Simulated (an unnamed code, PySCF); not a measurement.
Gas-phase enthalpy of formation at 298 K, by the atomisation route, of CC(=O)O (SMILES; C2H4O2). Geometries: B3LYP-D3(BJ)/def2-TZVP minima from the unnamed code, one conformer each, not searched for the lowest. Correlated levels leave the core frozen unless marked. UHF or UKS for open shells. No spin-orbit coupling. Non-relativistic. CBS marks a two-point X^-3 extrapolation of the correlation energy; Hartree-Fock from the larger set. [CCSD(T)-MP2]/basis is that difference in the basis named. Thermal terms are rigid-rotor harmonic-oscillator values from B3LYP-D3(BJ) frequencies (PySCF) at 298.15 K and 1 atm. 1 Eh = 627.5095 kcal/mol.

```csv
species,count,"E, RI-MP2/CBS(aug-cc-pVTZ,aug-cc-pVQZ)+[CCSD(T)-MP2]/aug-cc-pVTZ (unnamed code) (Eh)","E, PBE/def2-TZVPD (unnamed code) (Eh)",measured ΔHf at 0 K (kcal/mol),H(298) - H(0) of the element (kcal/mol)
CC(=O)O,1,-228.87321,-228.92939,-,-
C atom,2,-37.79159,-37.79605,169.98,0.25
H atom,4,-0.49995,-0.49962,51.63,1.01
O atom,2,-75.00563,-75.01069,58.99,1.04
```

Molecule: zero-point energy 38.63, H(298) - H(0) 3.45 kcal/mol. The route leaves out scalar relativity and anharmonic zero-point terms, the atoms' spin-orbit terms, and in the frozen-core level the core correlation. Atomic data: G2/97 table in ASE.

Problem. Work out De, D0 and ΔHf at 0 and 298 K at both levels, and their errors against the measured value.

Solution. 
The atoms' values sum to 664.46 (0 K) and 6.62 (thermal), in kcal/mol.
- RI-MP2/CBS(aug-cc-pVTZ,aug-cc-pVQZ)+[CCSD(T)-MP2]/aug-cc-pVTZ: De = 802.57; D0 = 802.57 - 38.63 = 763.94; ΔHf(0 K) = 664.46 - 763.94 = -99.48; ΔHf(298 K) = -99.48 + 3.45 - 6.62 = -102.65; error +0.8.
- PBE/def2-TZVPD: De = 826.70; D0 = 826.70 - 38.63 = 788.07; ΔHf(0 K) = 664.46 - 788.07 = -123.61; ΔHf(298 K) = -123.61 + 3.45 - 6.62 = -126.78; error -23.4.
Measured: -103.4 kcal/mol (G2/97 table in ASE (Curtiss et al.)). This is an older compilation, not checked against later work.
